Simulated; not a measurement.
In DFT-r²SCAN with PAW potentials, V in the bcc (W type) structure (Im-3m) relaxes to a = 2.984 Å.

Electronic character: metallic (no gap).

An equation-of-state fit gives a bulk modulus of 192 GPa. The relaxed-ion elastic constants in GPa are C11 = 278, C12 = 151, C44 = 15.1. The elastic constants imply a Debye temperature near 300 K.

Measured, for comparison: a (Å) 3.021 [static lattice; 0 K; as given in Daniel Mejia-Rodriguez, S. B. Trickey, Physical review. B. (2018), arXiv:1807.09216] against 2.984; B₀ (GPa) 161 [static lattice; 0 K; as given in H. Levämäki, M. P. J. Punkkinen, K. Kokko et al., Physical Review B (2014), arXiv:1402.3671] against 192; C11 (GPa) 232 [0 K or low temperature; 0 K; as given in Rui Wang, Xiaoxiao Ma, Linfeng Zhang et al., Physical Review Materials (2022), arXiv:2209.12322] against 278. The calculation is for a static lattice.

The r²SCAN relaxation kept the symmetry of its start. The run is not spin-polarised. As this level gives no gap, shear constants depend on the k-mesh and smearing (Fermi–Dirac, 0.1 eV here). On the denser mesh and wider smearing of the elastic run this cell carries a stress of 0.4 GPa.

Potentials: the earlier of the program's two PAW sets. The files were generated under PBE; for other functionals the program regenerates the frozen cores, and for LDA and PBEsol the local potential too.
